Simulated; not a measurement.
**CH₂N (sextet): correlated methods under varied settings**

Aim: run CH₂N (sextet) at one geometry under a spread of methods and options, and see what each costs and gives.

Computed with an electronic-structure code, Gaussian basis. Level: the settings change from run to run.

29 further runs of the same task are left out: 10 that didn't finish, 19 set aside as unsound or not needed.

### 1 The geometry

The geometry is a PBE0/def2-TZVP stationary point (not a proven minimum) of the parent state, kept for this charge and spin.

4 atoms, charge 0, spin multiplicity 6.

Atoms are counted from 1 here; the program's logs count them from 0.

Bond lengths: N1–C2 1.483 Å, C2–H3 1.088 Å, C2–H4 1.088 Å. Angles: N1–C2–H3 115.8°, N1–C2–H4 115.8°, H3–C2–H4 117.5°.

### 2 BCCD on ROHF/cc-pVDZ

File in.yaml:

```yaml
crystal:
  periodic: [false, false, false]
  atoms:
    - {symbol: N, position_ang: [-0.031501, 0.000001, 0.775533]}
    - {symbol: C, position_ang: [0.070814, -0.000001, -0.703585]}
    - {symbol: H, position_ang: [-0.203041, -0.930186, -1.196548]}
    - {symbol: H, position_ang: [-0.203042, 0.930183, -1.196550]}
basis:
  gaussian: {orbitals: cc-pVDZ}
magnetization: {spin_polarized: false, initial_magnetization: 5}
correlation: {method: bccd, electrons: all}
scf: {lower_state_search: off}
```

The run is started by

```
dft run in.yaml --threads 1 --pin off --events-out ev --progress --plain --max-ram 2393MiB
```

The log of the run (excerpt; [...] marks lines left out):

```text
Functional definition: HF
  name "HF"
  cite "Fock, Z. Phys. 61, 126 (1930) doi:10.1007/BF01340294"
  parent pbe
[...]
355 factors; integrals over basis functions are off by at most 1.1e-3 eV
[...]
a density is far from that of the atoms, so the factors are made again for it
381 factors; integrals over basis functions are off by at most 1.1e-3 eV
[...]
mean field -2530.36594324 eV, -92.9892332705 hartree, gradient 3.0e-6 eV, S^2 8.750000; 1 other end points of the search recorded, 0 dependent functions left out
reference -2530.36594324 eV, -92.9892332705 hartree; 10, 5 occupied and 28, 33 virtual orbitals, 381 factors
second order -5.31322697 eV of doubles, -0.14048244 eV of singles
cycle   1  -6.11621632 eV  change   -6.6e-1 eV  update   5.7e-2
[...]
cycle  15  -6.35580589 eV  change    1.3e-5 eV  update   7.1e-6
Total energy: -2536.72174913 eV, -93.2228048287 hartree
Checks for a lower state left out: stability, starts, cluster_reference, orbital_swaps, neighbouring_geometries, increment
```

Run time: 0.96 s. Hardware: 1 thread of Arm Neoverse V2, shared host.

From the report: correlation -6.3558 eV; largest double amplitude 0.04.

### 3 CASSCF(7,6)/cc-pVDZ

in.yaml, as its differences from that of step 2:

```diff
@@ -10,3 +10,2 @@
 magnetization: {spin_polarized: false, initial_magnetization: 5}
-correlation: {method: bccd, electrons: all}
-scf: {lower_state_search: off}
+correlation: {active_space: {window: {electrons: 7, orbitals: 6}, states: [{multiplicity: 6, weights: [1, 0.5, 0.5]}], root: 0}}
```

Same command.

The log of the run (excerpt; [...] marks lines left out):

```text
Functional definition: HF
  name "HF"
  cite "Fock, Z. Phys. 61, 126 (1930) doi:10.1007/BF01340294"
  parent pbe
[...]
705 factors; integrals over basis functions are off by at most 1.8e-7 eV
[...]
a density is far from that of the atoms, so the factors are made again for it
733 factors; integrals over basis functions are off by at most 1.1e-7 eV
[...]
mean field -2530.36597159 eV, -92.9892343123 hartree, gradient 2.1e-6 eV, S^2 8.750000; 10 other end points of the search recorded, 0 dependent functions left out
reference -2530.36597159 eV, -92.9892343123 hartree; 10, 5 occupied and 28, 33 virtual orbitals, 733 factors
state -2529.63174857 eV, -92.9622521140 hartree
state -2527.22059945 eV, -92.8736440181 hartree
state -2524.94865123 eV, -92.7901514612 hartree
Total energy: -2529.63174857 eV, -92.9622521140 hartree
```

Wall time 2 s (1 thread of Arm Neoverse V2, shared host).

From the report: 6 determinants; active occupations (of the averaged states) 1.50, 1.25, 1.25, 1.00, 1.00, 1.00.

### 4 CCSD on ROHF/6-31++G**

in.yaml, as its differences from that of step 3:

```diff
@@ -8,4 +8,4 @@
 basis:
-  gaussian: {orbitals: cc-pVDZ}
+  gaussian: {orbitals: "6-31++G**", point_charges: [{charge: 0.50, position_ang: [3.051, -0.839, 0.773]}]}
 magnetization: {spin_polarized: false, initial_magnetization: 5}
-correlation: {active_space: {window: {electrons: 7, orbitals: 6}, states: [{multiplicity: 6, weights: [1, 0.5, 0.5]}], root: 0}}
+correlation: {method: ccsd, electrons: all, diis_vectors: 12}
```

Launched as before.

The log of the run (excerpt; [...] marks lines left out):

```text
Functional definition: HF
  name "HF"
  cite "Fock, Z. Phys. 61, 126 (1930) doi:10.1007/BF01340294"
  parent pbe
[...]
462 factors; integrals over basis functions are off by at most 7.0e-4 eV
[...]
mean field -2532.64831236 eV, -93.0731087887 hartree, gradient 5.3e-6 eV, S^2 8.750000; 6 other end points of the search recorded, 0 dependent functions left out
[...]
determinant -2532.64831236 eV, -93.0731087887 hartree, with singles and doubles -2538.74959291 eV, -93.2973267133 hartree
determinant -2531.19864016 eV, -93.0198343179 hartree, with singles and doubles -2537.58548723 eV, -93.2545466186 hartree
determinant -2530.74315306 eV, -93.0030954755 hartree, with singles and doubles -2536.86675294 eV, -93.2281336205 hartree
reference -2532.64831236 eV, -93.0731087887 hartree; 10, 5 occupied and 40, 45 virtual orbitals, 462 factors
second order -5.06920347 eV of doubles, -0.09662670 eV of singles
cycle   1  -6.10122586 eV  change    5.5e-5 eV  update   1.5e-3
[...]
cycle   9  -6.10118223 eV  change   -1.3e-6 eV  update   4.4e-6
Total energy: -2538.74949460 eV, -93.2973231003 hartree
```

Wall time 3.6 s (1 thread of Arm Neoverse V2, shared host).

From the report: correlation -6.1012 eV; T1 0.026; largest double amplitude 0.03.

### 5 MP2 on UHF/6-31++G**

File in.yaml:

```yaml
crystal:
  periodic: [false, false, false]
  atoms:
    - {symbol: N, position_ang: [-0.031501, 0.000001, 0.775533]}
    - {symbol: C, position_ang: [0.070814, -0.000001, -0.703585]}
    - {symbol: H, position_ang: [-0.203041, -0.930186, -1.196548]}
    - {symbol: H, position_ang: [-0.203042, 0.930183, -1.196550]}
basis:
  gaussian: {orbitals: "6-31++G**"}
magnetization: {spin_polarized: true, initial_magnetization: 5}
correlation: {method: mp2, electrons: all}
scf: {lower_state_search: full}
output: {forces: true}
```

Launched as before.

The log of the run (excerpt; [...] marks lines left out):

```text
Functional definition: HF
  name "HF"
  cite "Fock, Z. Phys. 61, 126 (1930) doi:10.1007/BF01340294"
  parent pbe
[...]
462 factors; integrals over basis functions are off by at most 7.0e-4 eV
[...]
mean field -2532.25137004 eV, -93.0585214275 hartree, gradient 7.9e-6 eV, S^2 8.758898; 15 other end points of the search recorded, 0 dependent functions left out
reference -2532.25137004 eV, -93.0585214275 hartree; 10, 5 occupied and 40, 45 virtual orbitals, 462 factors
second order -5.10610208 eV of doubles, -0.00000000 eV of singles
[...]
Total energy: -2537.35747212 eV, -93.2461672179 hartree
Atom 0 at    -0.031501     0.000001     0.775533 Å, force    -0.555514     0.000002     2.182256 eV/Å
Atom 1 at     0.070814    -0.000001    -0.703585 Å, force     0.692850    -0.000004    -4.120104 eV/Å
Atom 2 at    -0.203041    -0.930186    -1.196548 Å, force    -0.068668    -0.621674     0.968925 eV/Å
Atom 3 at    -0.203042     0.930183    -1.196550 Å, force    -0.068669     0.621676     0.968923 eV/Å
Dipole moment:     0.206300     0.000000     0.251450 e Å
```

Wall time 1.4 s (1 thread of Arm Neoverse V2, shared host).

From the report: ⟨S²⟩ of the determinant 8.759 (pure sextet: 8.75).

### 6 CCSD on ROHF/cc-pVDZ

in.yaml, as its differences from that of step 5:

```diff
@@ -8,6 +8,5 @@
 basis:
-  gaussian: {orbitals: "6-31++G**"}
-magnetization: {spin_polarized: true, initial_magnetization: 5}
-correlation: {method: mp2, electrons: all}
-scf: {lower_state_search: full}
+  gaussian: {orbitals: cc-pVDZ}
+magnetization: {spin_polarized: false, initial_magnetization: 5}
+correlation: {method: ccsd, electrons: outside_noble_gas}
 output: {forces: true}
```

The command is unchanged.

The log of the run (excerpt; [...] marks lines left out):

```text
Functional definition: HF
  name "HF"
  cite "Fock, Z. Phys. 61, 126 (1930) doi:10.1007/BF01340294"
  parent pbe
[...]
355 factors; integrals over basis functions are off by at most 1.1e-3 eV
[...]
a density is far from that of the atoms, so the factors are made again for it
381 factors; integrals over basis functions are off by at most 1.1e-3 eV
[...]
mean field -2530.36594324 eV, -92.9892332705 hartree, gradient 3.0e-6 eV, S^2 8.750000; 13 other end points of the search recorded, 0 dependent functions left out
[...]
determinant -2530.36594324 eV, -92.9892332705 hartree, with singles and doubles -2536.62288063 eV, -93.2191714783 hartree
determinant -2529.49998052 eV, -92.9574097273 hartree, with singles and doubles -2535.91225273 eV, -93.1930563848 hartree
determinant -2528.56312508 eV, -92.9229809250 hartree, with singles and doubles -2534.77326879 eV, -93.1511994968 hartree
[...]
2 core orbitals not correlated: weight in the atoms' cores, before any rotation towards them, 1.000 or more for the frozen orbitals, at most 0.000 for the correlated occupied ones
reference -2530.36594324 eV, -92.9892332705 hartree; 8, 3 occupied and 28, 33 virtual orbitals, 381 factors
second order -5.20696359 eV of doubles, -0.13820585 eV of singles
cycle   1  -6.25765736 eV  change   -7.2e-4 eV  update   5.9e-3
[...]
cycle  14  -6.26697955 eV  change    6.6e-8 eV  update   1.5e-7
[...]
Total energy: -2536.63292279 eV, -93.2195405210 hartree
Atom 0 at    -0.031501     0.000001     0.775533 Å, force    -0.555801     0.000016    13.630219 eV/Å
Atom 1 at     0.070814    -0.000001    -0.703585 Å, force     0.859237    -0.000012   -10.993562 eV/Å
Atom 2 at    -0.203041    -0.930186    -1.196548 Å, force    -0.151717    -2.285418    -1.318326 eV/Å
Atom 3 at    -0.203042     0.930183    -1.196550 Å, force    -0.151719     2.285415    -1.318331 eV/Å
Dipole moment:    -0.012150     0.000001     0.732345 e Å
```

Run time: 3.9 s. Hardware: 1 thread of Arm Neoverse V2, shared host.

From the report: correlation -6.2670 eV; T1 0.039; largest double amplitude 0.04.

### 7 CCSD on UHF/cc-pVDZ

in.yaml, as its differences from that of step 6:

```diff
@@ -8,5 +8,5 @@
 basis:
-  gaussian: {orbitals: cc-pVDZ}
-magnetization: {spin_polarized: false, initial_magnetization: 5}
-correlation: {method: ccsd, electrons: outside_noble_gas}
-output: {forces: true}
+  gaussian: {orbitals: cc-pVDZ, fitting: {mean_field: def2-universal-jkfit}}
+magnetization: {spin_polarized: true, initial_magnetization: 5}
+correlation: {method: ccsd, electrons: all, diis_vectors: 1}
+scf: {lower_state_search: light}
```

Launched as before.

The log of the run (excerpt; [...] marks lines left out):

```text
Functional definition: HF
  name "HF"
  cite "Fock, Z. Phys. 61, 126 (1930) doi:10.1007/BF01340294"
  parent pbe
[...]
188 factors; integrals over basis functions are off by at most 2.6e-1 eV
[...]
mean field -2530.56243696 eV, -92.9964542813 hartree, gradient 1.3e-6 eV, S^2 8.761414; 10 other end points of the search recorded, 0 dependent functions left out
determinant -2530.56243696 eV, -92.9964542813 hartree, with singles and doubles -2536.72264019 eV, -93.2228375746 hartree
determinant -2529.68889384 eV, -92.9643521639 hartree, with singles and doubles -2536.01551105 eV, -93.1968510581 hartree
determinant -2528.73167971 eV, -92.9291751936 hartree, with singles and doubles -2534.87734852 eV, -93.1550243567 hartree
determinant -2528.35968709 eV, -92.9155047168 hartree, with singles and doubles -2534.85452069 eV, -93.1541854493 hartree
reference -2530.56243696 eV, -92.9964542813 hartree; 10, 5 occupied and 28, 33 virtual orbitals, 188 factors
second order -5.23669810 eV of doubles, -0.00000000 eV of singles
cycle   1  -6.16084541 eV  change   -6.4e-4 eV  update   5.7e-3
[...]
cycle  21  -6.17039753 eV  change   -1.5e-5 eV  update   1.6e-5
Total energy: -2536.73283448 eV, -93.2232122079 hartree
```

Run time: 1.7 s. Hardware: 1 thread of Arm Neoverse V2, shared host.

From the report: ⟨S²⟩ of the determinant 8.761 (pure sextet: 8.75); correlation -6.1704 eV; T1 0.030; largest double amplitude 0.04.

### 8 BCCD on UHF/cc-pVDZ

in.yaml, as its differences from that of step 7:

```diff
@@ -10,3 +10,4 @@
 magnetization: {spin_polarized: true, initial_magnetization: 5}
-correlation: {method: ccsd, electrons: all, diis_vectors: 1}
-scf: {lower_state_search: light}
+correlation: {method: bccd, electrons: outside_noble_gas}
+scf: {omitted_lower_state_checks: [cluster_reference]}
+output: {forces: true}
```

The command is unchanged.

The log of the run (excerpt; [...] marks lines left out):

```text
Functional definition: HF
  name "HF"
  cite "Fock, Z. Phys. 61, 126 (1930) doi:10.1007/BF01340294"
  parent pbe
[...]
188 factors; integrals over basis functions are off by at most 2.6e-1 eV
[...]
mean field -2530.56243696 eV, -92.9964542813 hartree, gradient 1.3e-6 eV, S^2 8.761414; 6 other end points of the search recorded, 0 dependent functions left out
2 core orbitals not correlated: weight in the atoms' cores, before any rotation towards them, 1.000 or more for the frozen orbitals, at most 0.000 for the correlated occupied ones
reference -2530.56243696 eV, -92.9964542813 hartree; 8, 3 occupied and 28, 33 virtual orbitals, 188 factors
second order -5.13148362 eV of doubles, -0.00000000 eV of singles
cycle   1  -5.80183952 eV  change   -6.7e-1 eV  update   5.8e-2
[...]
cycle  19  -6.06240139 eV  change    1.2e-7 eV  update   2.0e-7
[...]
Total energy: -2536.62483835 eV, -93.2192434232 hartree
Atom 0 at    -0.031501     0.000001     0.775533 Å, force    -0.559238     0.000016    13.691679 eV/Å
Atom 1 at     0.070814    -0.000001    -0.703585 Å, force     0.853681    -0.000013   -11.066808 eV/Å
Atom 2 at    -0.203041    -0.930186    -1.196548 Å, force    -0.147220    -2.274819    -1.312433 eV/Å
Atom 3 at    -0.203042     0.930183    -1.196550 Å, force    -0.147223     2.274816    -1.312438 eV/Å
Dipole moment:    -0.012810     0.000001     0.732950 e Å
Checks for a lower state left out: cluster_reference
```

It took 1.9 s on 1 thread of Arm Neoverse V2, shared host.

From the report: ⟨S²⟩ of the determinant 8.761 (pure sextet: 8.75); correlation -6.0624 eV; largest double amplitude 0.04.

### 9 CISD/STO-3G

File in.yaml:

```yaml
crystal:
  periodic: [false, false, false]
  atoms:
    - {symbol: N, position_ang: [-0.031501, 0.000001, 0.775533]}
    - {symbol: C, position_ang: [0.070814, -0.000001, -0.703585]}
    - {symbol: H, position_ang: [-0.203041, -0.930186, -1.196548]}
    - {symbol: H, position_ang: [-0.203042, 0.930183, -1.196550]}
basis:
  gaussian: {orbitals: STO-3G}
magnetization: {spin_polarized: false, initial_magnetization: 5}
correlation: {active_space: {ras: {orbitals: [3, 5, 2], electrons: 11, max_holes: 2, max_particles: 2}, fixed_orbitals: true}}
```

Same command.

The log of the run:

```text
Functional definition: HF
  name "HF"
  cite "Fock, Z. Phys. 61, 126 (1930) doi:10.1007/BF01340294"
  parent pbe
  exchange = exact_x
  correlation = 0
160 factors; integrals over basis functions are off by at most 1.9e-5 eV
mean field evaluation 1: about -2494.9186 eV, gradient 8.4e0 eV
mean field evaluation 2: about -2495.1246 eV, gradient 8.4e0 eV
mean field evaluation 4: about -2497.3208 eV, gradient 1.2e0 eV
mean field evaluation 8: about -2497.3323 eV, gradient 5.3e-2 eV
mean field -2497.33230213 eV, -91.7752693506 hartree, gradient 2.7e-6 eV, S^2 8.750000; 0 other end points of the search recorded, 0 dependent functions left out
reference -2497.33230213 eV, -91.7752693506 hartree; 10, 5 occupied and 2, 7 virtual orbitals, 160 factors
state -2498.56261251 eV, -91.8204824230 hartree
Total energy: -2498.56261251 eV, -91.8204824230 hartree
```

It took 0.21 s on 1 thread of Arm Neoverse V2, shared host.

From the report: 864 determinants.

### 10 BCCD(T) on UHF/cc-pVDZ

File in.yaml:

```yaml
crystal:
  periodic: [false, false, false]
  atoms:
    - {symbol: N, position_ang: [-0.031501, 0.000001, 0.775533]}
    - {symbol: C, position_ang: [0.070814, -0.000001, -0.703585]}
    - {symbol: H, position_ang: [-0.203041, -0.930186, -1.196548]}
    - {symbol: H, position_ang: [-0.203042, 0.930183, -1.196550]}
basis:
  gaussian: {orbitals: cc-pVDZ}
magnetization: {spin_polarized: true, initial_magnetization: 5}
correlation: {method: bccd_t, electrons: valence}
scf: {lower_state_search: light}
```

Launched as before.

The log of the run (excerpt; [...] marks lines left out):

```text
Functional definition: HF
  name "HF"
  cite "Fock, Z. Phys. 61, 126 (1930) doi:10.1007/BF01340294"
  parent pbe
[...]
355 factors; integrals over basis functions are off by at most 1.1e-3 eV
[...]
a density is far from that of the atoms, so the factors are made again for it
381 factors; integrals over basis functions are off by at most 1.1e-3 eV
[...]
mean field -2530.56409432 eV, -92.9965151885 hartree, gradient 2.2e-6 eV, S^2 8.761415; 11 other end points of the search recorded, 0 dependent functions left out
determinant -2530.56409432 eV, -92.9965151885 hartree, with singles and doubles -2536.62634876 eV, -93.2192989299 hartree
determinant -2529.69093668 eV, -92.9644272368 hartree, with singles and doubles -2535.91691905 eV, -93.1932278687 hartree
determinant -2528.73372051 eV, -92.9292501916 hartree, with singles and doubles -2534.77769382 eV, -93.1513621140 hartree
determinant -2528.36168218 eV, -92.9155780349 hartree, with singles and doubles -2534.75732422 eV, -93.1506135450 hartree
2 core orbitals not correlated: weight in the atoms' cores, before any rotation towards them, 1.000 or more for the frozen orbitals, at most 0.000 for the correlated occupied ones
reference -2530.56409432 eV, -92.9965151885 hartree; 8, 3 occupied and 28, 33 virtual orbitals, 381 factors
second order -5.13230416 eV of doubles, -0.00000000 eV of singles
cycle   1  -6.05856184 eV  change    3.7e-3 eV  update   9.2e-3
[...]
cycle  13  -6.06108067 eV  change    1.4e-6 eV  update   3.1e-6
perturbative correction -0.17077534 eV, -0.0062758780 hartree
Total energy: -2536.79595033 eV, -93.2255316726 hartree
```

Run time: 2.6 s. Hardware: 1 thread of Arm Neoverse V2, shared host.

From the report: ⟨S²⟩ of the determinant 8.761 (pure sextet: 8.75); correlation -6.2319 eV; largest double amplitude 0.04.

### 11 All runs side by side

Where basis and cores are those of an earlier UCCSDT(Q)/cc-pVDZ run (-2536.8416 eV), and the state is the same kind, the miss against it is given.

```tsv
level	correlated	functions	energy (eV)	from UCCSDT(Q) (meV)	time
BCCD on ROHF/cc-pVDZ	all	38	-2536.7217		0.96 s
CASSCF(7,6)/cc-pVDZ (lowest root of an average)		38	-2529.6317		2 s
CCSD on ROHF/6-31++G** (beside a point charge)	all	50	-2538.7495		3.6 s
MP2 on UHF/6-31++G**	all	50	-2537.3575		1.4 s
CCSD on ROHF/cc-pVDZ	outside noble gas	38	-2536.6329	208.6	3.9 s
CCSD on UHF/cc-pVDZ	all	38	-2536.7328		1.7 s
BCCD on UHF/cc-pVDZ	outside noble gas	38	-2536.6248	216.7	1.9 s
CISD/STO-3G	outside noble gas	12	-2498.5626		0.21 s
BCCD(T) on UHF/cc-pVDZ	valence	38	-2536.7960	45.6	2.6 s
```

### 12 What came out

```
quantity                        value
    runs                            9
quickest          CISD/STO-3G, 0.21 s
 slowest  CCSD on ROHF/cc-pVDZ, 3.9 s
```

What this shows: Total energies in different bases, with other cores or another treatment of relativity can't be set against each other. CCSD on ROHF/cc-pVDZ took 19 times as long as CISD/STO-3G; the jobs differ in more than the method. Among the correlated runs with a miss given, it spans +46 to +217 meV.
